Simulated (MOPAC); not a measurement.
MOPAC input (PM7):

```
PM7 FORCE THERMO(298,298) PRECISE LET UHF MS=0.5 GEO-OK AUX(PRECISION=9) THREADS=1
CH5Si

C    -0.00961270 1    0.14627463 1   -1.22728019 1
Si    0.00520974 1   -0.07358648 1    0.55870248 1
H    -0.91821489 1    0.27847421 1   -1.79424572 1
H     0.88747941 1    0.18118985 1   -1.82547595 1
H    -0.01173140 1    1.24567102 1    1.17622645 1
H    -1.16979189 1   -0.81441400 1    0.99179296 1
H     1.20277328 1   -0.78155131 1    0.98412780 1
```

Output (shortened). The doublet CH2SiH3 radical has one imaginary frequency at this geometry (169.08i cm⁻¹, in the part left out), although the log prints "SYSTEM IS A GROUND STATE". The rigid motions, which should be zero, come out as large as 241.93i cm⁻¹, so this run does not settle whether the structure is a saddle point or a minimum. The thermochemistry table counts the 169.08i cm⁻¹ mode as a real vibration, despite its footnote on frequencies below zero:

```
 *******************************************************************************
 **                                                                           **
 **                              MOPAC v23.2.5                                **
 **                                                                           **
 *******************************************************************************
 ** MOPAC's Digital Object Identifier: https://doi.org/10.5281/zenodo.6511958 **
 **                                                                           **
 ** Please cite the open-source release paper for use of this MOPAC version:  **
 ** J. E. Moussa and J. J. P. Stewart (2026)                                  **
 ** MOPAC: An open-source semiempirical molecular orbital program             **
 ** J. Open Source Softw., 11(119), 8025, https://doi.org/10.21105/joss.08025 **
 *******************************************************************************

                              PM7 CALCULATION RESULTS

 *******************************************************************************
 *  PM7        - The PM7 Hamiltonian to be used
 *  GEO-OK     - OVERRIDE INTERATOMIC DISTANCE AND OTHER SAFETY CHECKS
 *  UHF        - UNRESTRICTED HARTREE-FOCK CALCULATION
 *  MS=        - IN MECI, MAGNETIC COMPONENT OF SPIN =  0.5
 *  LET        - OVERRIDE SOME SAFETY CHECKS
 *  PRECISE    - TIGHTER CRITERIA TO BE USED
 *  FORCE      - FORCE CALCULATION SPECIFIED
 *  AUX        - OUTPUT AUXILIARY INFORMATION
 *  THERMO     - THERMODYNAMIC QUANTITIES TO BE CALCULATED
 *******************************************************************************
PM7 FORCE THERMO(298,298) PRECISE LET UHF MS=0.5 GEO-OK AUX(PRECISION=9) THREADS=1
 CH5Si

   ATOM   CHEMICAL          X               Y               Z
  NUMBER   SYMBOL      (ANGSTROMS)     (ANGSTROMS)     (ANGSTROMS)

     1       C         -0.00961270  *   0.14627463  *  -1.22728019  *
     2      Si          0.00520974  *  -0.07358648  *   0.55870248  *
     3       H         -0.91821489  *   0.27847421  *  -1.79424572  *
     4       H          0.88747941  *   0.18118985  *  -1.82547595  *
     5       H         -0.01173140  *   1.24567102  *   1.17622645  *
     6       H         -1.16979189  *  -0.81441400  *   0.99179296  *
     7       H          1.20277328  *  -0.78155131  *   0.98412780  *

          CARTESIAN COORDINATES

    NO.       ATOM           X           Y           Z

     1         C         -0.0096      0.1463     -1.2273
     2        Si          0.0052     -0.0736      0.5587
     3         H         -0.9182      0.2785     -1.7942
     4         H          0.8875      0.1812     -1.8255
     5         H         -0.0117      1.2457      1.1762
     6         H         -1.1698     -0.8144      0.9918
     7         H          1.2028     -0.7816      0.9841

 General Reference for PM7:
 "Optimization of Parameters for Semiempirical Methods VI: More Modifications to the
 NDDO Approximations and Re-optimization of Parameters", J. J. P. Stewart, J. Mol. Mod., 1:32, 19 (2013)
 https://link.springer.com/article/10.1007/s00894-012-1667-x

           Empirical Formula: C H5 Si  =     7 atoms

      MOLECULAR POINT GROUP   :   Cs
[...]
 REDUCED MASS        0.5129
 EFFECTIVE MASS      1.6870
 FORCE CONSTANT      0.5128

 VIBRATION         11    7A'         ATOM PAIR     ENERGY CONTRIBUTION    RADIAL
 FREQUENCY          2292.35         Si2 -- H 5         +98.8% ( 99.7%)     99.7%
 TRANSITION DIPOLE   0.1437         Si2 -- H 6          +0.6% (  7.9%)     50.1%
 TRAVEL (Ang.)       0.1750         Si2 -- H 7          +0.4% (  6.6%)     21.1%
 REDUCED MASS        0.9608         C 1 -- Si2          +0.2% (  4.1%)      5.7%
 EFFECTIVE MASS      1.3281
 FORCE CONSTANT      2.9748

 VIBRATION         12    5A"         ATOM PAIR     ENERGY CONTRIBUTION    RADIAL
 FREQUENCY          2316.85         Si2 -- H 7         +69.2% ( 83.8%)     99.7%
 TRANSITION DIPOLE   0.1135         Si2 -- H 6         +30.4% ( 55.6%)     94.0%
 TRAVEL (Ang.)       0.2234         C 1 -- Si2          +0.2% (  4.8%)      0.7%
 REDUCED MASS        0.5832         Si2 -- H 5          +0.2% (  4.6%)      2.3%
 EFFECTIVE MASS      1.4009
 FORCE CONSTANT      1.8443

 VIBRATION         13    8A'         ATOM PAIR     ENERGY CONTRIBUTION    RADIAL
 FREQUENCY          2319.35         Si2 -- H 6         +69.5% ( 82.9%)     99.7%
 TRANSITION DIPOLE   0.0950         Si2 -- H 7         +29.8% ( 54.3%)     94.8%
 TRAVEL (Ang.)       0.2279         Si2 -- H 5          +0.6% (  7.6%)      2.2%
 REDUCED MASS        0.5599         C 1 -- Si2          +0.1% (  3.3%)     37.4%
 EFFECTIVE MASS      1.1977
 FORCE CONSTANT      1.7745

 VIBRATION         14    6A"         ATOM PAIR     ENERGY CONTRIBUTION    RADIAL
 FREQUENCY          2687.09         C 1 -- H 3         +49.5% ( 72.5%)     97.9%
 TRANSITION DIPOLE   0.6552         C 1 -- H 4         +49.5% ( 72.5%)     97.8%
 TRAVEL (Ang.)       0.2197         C 1 -- Si2          +1.0% ( 10.3%)      0.0%
 REDUCED MASS        0.5201
 EFFECTIVE MASS      1.5383
 FORCE CONSTANT      2.2125

 VIBRATION         15    9A'         ATOM PAIR     ENERGY CONTRIBUTION    RADIAL
 FREQUENCY          2740.88         C 1 -- H 3         +49.8% ( 69.1%)     97.1%
 TRANSITION DIPOLE   0.5269         C 1 -- H 4         +49.8% ( 69.1%)     97.2%
 TRAVEL (Ang.)       0.2255         C 1 -- Si2          +0.4% (  5.9%)    100.0%
 REDUCED MASS        0.4837
 EFFECTIVE MASS      1.2050
 FORCE CONSTANT      2.1409

      SYMMETRY NUMBER FOR POINT-GROUP Cs  =  1

          SYSTEM IS A GROUND STATE

 CH5Si

          MOLECULE IS NOT LINEAR

          THERE ARE 15 GENUINE VIBRATIONS IN THIS SYSTEM
          THIS THERMODYNAMICS CALCULATION IS LIMITED TO
          MOLECULES WHICH HAVE NO INTERNAL ROTATIONS

                    CALCULATED THERMODYNAMIC PROPERTIES
                                          *
   TEMP. (K)   PARTITION FUNCTION   H.O.F.    ENTHALPY  HEAT CAPACITY ENTROPY
                                   KCAL/MOL   CAL/MOLE    CAL/K/MOL  CAL/K/MOL

 298.00  VIB.     0.2410D+01                   941.0091     8.2792     4.9058
         ROT.     0.8465D+04                   888.2803     2.9808    20.9525
         INT.     0.2040D+05                  1829.2894    11.2600    25.8583
         TRA.     0.2932D+27                  1480.4672     4.9680    37.3446
         TOT.                       31.034    3309.7566    16.2281    63.2028

   *: NOTE: HEATS OF FORMATION ARE RELATIVE TO THE
            ELEMENTS IN THEIR STANDARD STATE AT 298K
              (=  Standard Enthalpy of Formation).

            Hvib:  Zero-point energy is not included.
                   frequencies of less than zero cm-1 are not included.
            Hrot = (3/2)RT
            Htra = (3/2)RT + pV = (5/2)RT

            Heat capacity is Cp, not Cv

          For more information, see: HTTP://OpenMOPAC.net/Manual/thermochemistry.html

           FORCE CONSTANT IN CARTESIAN COORDINATES (Millidynes/A)

    ATOM   CHEMICAL       X               Y               Z
   NUMBER   SYMBOL  FORCE CONSTANT  FORCE CONSTANT  FORCE CONSTANT

      1       C        5.439532        5.725296        1.294252
      2      Si        4.692792        4.908765        4.593196
      3       H        1.673969        3.035717        0.144506
      4       H        1.675765        3.032621        0.145807
      5       H        0.535348        0.261946        2.754256
      6       H        0.592440        2.093612        0.828662
      7       H        0.591586        2.152403        0.770725

 **********************
 *                    *
 * JOB ENDED NORMALLY *
 *                    *
 **********************

 == MOPAC DONE ==
```
